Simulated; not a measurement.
AlNi (CsCl type, Pm-3m), PBE in a plane-wave PAW code, all energies at zero smearing, with the estimated change up to a 700 eV cutoff added, with one set of potentials and settings (totals compare only within such a set). Cell of 2 atoms (1 Al, 1 Ni): -6378.532 eV.

```tsv
element	reference phase	E (eV/atom)
Al	Fm-3m, 1 atoms in the cell	-537.5049
Ni	Fm-3m, 1 atoms in the cell, spin-polarised	-5839.7239
```

Formation energy per atom, worked out: (-6378.532 − 1×(-537.5049) − 1×(-5839.7239))/2 = -0.651 eV/atom (-63 kJ per mol of atoms), at 0 K, without zero-point energy or fitted corrections.

Measured, for comparison: ΔH_f (eV/atom) -0.64 [room temperature; 298 K; as given in Amanda Wang, Ryan Kingsbury, Matthew McDermott et al., Scientific Reports (2021), doi:10.1038/s41598-021-94550-5] against -0.65. The calculation is for a static lattice.

Symmetry was held in the PBE relaxation; phonons on a q-mesh show no instability. The workflow began spin-polarised and lost its moments. The references are the lowest solids computed at this level, not always the standard phases.

Potentials: the later of the program's two PAW sets.
